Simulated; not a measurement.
According to PBE (plane waves, PAW), NbB$_{2}$ in the hexagonal phase (P6/mmm; Nb on 1a, B on 2d) relaxes to a = 3.108 Å, c = 3.329 Å. Against the elements it lies at -0.73 eV/atom, with no fitted shifts.

Electronic character: metallic (no gap).

Measured, for comparison: ΔH_f (eV/atom) -0.62 [room temperature; 298 K; as given in Amanda Wang, Ryan Kingsbury, Matthew McDermott et al., Scientific Reports (2021), doi:10.1038/s41598-021-94550-5] against -0.73. The calculation is for a static lattice.

The first step of the workflow began from a Materials Project structure, measured or hypothetical; the Crystallography Open Database files this formula in space group No. 191, but the cells were not matched. Its standing as an ambient phase is unchecked. The PBE relaxation kept the symmetry of its start; its stability against distortions is not shown here. No spin polarisation was allowed. The references are the lowest solids computed at this level, not always the standard phases. Scalar-relativistic: spin–orbit coupling is off unless named, which matters more the heavier the elements.

Potentials: the later of the program's two PAW sets.
